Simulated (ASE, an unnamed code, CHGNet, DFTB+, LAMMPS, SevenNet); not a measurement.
## Ladder of methods for the transverse phonon frequency at L of fcc Pd

Reference value: 111 cm⁻¹ (measured, temperature not stated, no zero-point or thermal correction; as tabulated in Savrasov and Savrasov (1996), arXiv:cond-mat/9604124).

```csv
level (code),value (cm⁻¹),cell (Å³/atom),difference (%)
EAM u3 (LAMMPS),77,14.72,-31
EMT (ASE),89,14.59,-19.8
GFN1-xTB (DFTB+),96,15.91,-13.5
CHGNet 0.3.0 (CHGNet),57,15.44,-49
SevenNet-0 (SevenNet),73,15.47,-34
LDA (unnamed code),117,14.15,+5.4
PBE (unnamed code),104,15.33,-6.3
PBEsol (unnamed code),113,14.55,+1.8
r²SCAN (unnamed code),107,14.93,-3.6
```

The four density functionals come nearest: PBEsol (+1.8 %), r²SCAN (-3.6 %), LDA (+5.4 %), PBE (-6.3 %). Doubts on the reference and the settings, temperature and zero-point motion could change their order. CHGNet 0.3.0 (-49 %) misses by most. Within 5 %: PBEsol, r²SCAN.

The measured value isn't corrected to a static lattice, so vibrations enter the comparison.  GFN1-xTB: the method was fitted mainly to molecules. Each level is taken at its own relaxed cell. Cutoffs differ between the levels. The unnamed code's density-functional and Hartree–Fock values are scalar-relativistic unless marked +SOC, with PAW data made under PBE.

Empirical potentials (EAM u3, EMT) are fitted to chosen data, which need not cover the solid at hand: agreement can be built in, and what lay outside the fit can be far off. Machine-learned potentials (CHGNet 0.3.0, SevenNet-0) are trained on DFT data, which may include these solids.

Differences are worked out from the printed values.

The unnamed code is a first-principles code.
